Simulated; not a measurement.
# PN: geometry and frequencies at several levels

The task, for PN: geometry and frequencies at several levels.

Program: an electronic-structure code. Level of theory: the levels named in each step. These are calculated values, not measurements.

## 1. The system as given

Bond lengths: N1–P2 1.458 Å.

Structure file:

```xyz
2

N     0.0000    0.0000    0.0000
P     0.0000    0.0000    1.4584
```

## 2. A rough first relaxation, PBE-D4/def2-SVP

The input, input.yaml:

```yaml
crystal:
  periodic: [false, false, false]
  atoms:
    - { symbol: "N", position_ang: [0.0, 0.0, 0.0] }
    - { symbol: P, position_ang: [0.0, 0.0, 1.4584] }
basis:
  gaussian: { orbitals: def2-SVP }
hamiltonian:
  xc: pbe
  dispersion: d4
relax:
  f_tol: 0.03
  max_steps: 200
```

Started as:

```sh
$ dft run input.yaml --threads 2 --pin off --max-ram 5120MiB --backend cpu --events-out ev --progress --plain --runs-dir out
```

Further steps of the session: Relaxation, PBE0-D4/def2-TZVPP; Frequencies, PBE0-D4/def2-TZVPP; Relaxation, PBE-D4/def2-TZVPP; Frequencies, PBE-D4/def2-TZVPP; Relaxation, r2SCAN-D4/def2-TZVPP; Frequencies, r2SCAN-D4/def2-TZVPP; Relaxation, B3LYP-D4/def2-TZVPP; Frequencies, B3LYP-D4/def2-TZVPP; Relaxation, B2PLYP/def2-TZVPP; Frequencies, B2PLYP/def2-TZVPP.

**Question.** What will these runs give? Wanted: N1–P2 at B2PLYP/def2-TZVPP; frequencies at B2PLYP/def2-TZVPP.

As calculated:

| quantity | value |
| --- | --- |
| N1–P2 at B2PLYP/def2-TZVPP | 1.499 Å |
| frequencies at B2PLYP/def2-TZVPP | 1308 cm⁻¹ |

The N–P distance spreads over 0.021 Å, from PBE0-D4/def2-TZVPP (shortest) to PBE-D4/def2-TZVPP. Measured dipole moment of NP: 2.751 D (NIST CCCBDB Release 22 (SRD 101), experimental dipoles). This calculation gives 2.73 D (-0.7 %). 2 values of this kind are on record in papers (2.751 to 2.7514 D); this one was drawn at random among those near their median. That is B2PLYP/def2-TZVPP. No mode is imaginary, so the geometry is a minimum.

**Sources of the measured values.**

NIST CCCBDB Release 22 (SRD 101), experimental dipoles reports, for the gas of NP: dipole moment 2.751 D.

Time and hardware: 11 timed runs behind this (inputs of 2 atoms) took 1 to 21 s of wall time each (median 4.6 s), on 2 threads of Arm Neoverse V1 or Intel Xeon Platinum 8259CL (Skylake/Cascade Lake). Among them: PBE-D4/def2-TZVPP relaxation, 2.3 s; PBE0-D4/def2-TZVPP relaxation, 2.6 s; PBE-D4/def2-TZVPP vibrational analysis, 4.6 s; PBE0-D4/def2-TZVPP vibrational analysis, 5.3 s; r2SCAN-D4/def2-TZVPP vibrational analysis, 7 s; B2PLYP/def2-TZVPP vibrational analysis, 21 s. Each time covers all that its run computed. The hosts were shared, so the times are rough. The program was a development build.
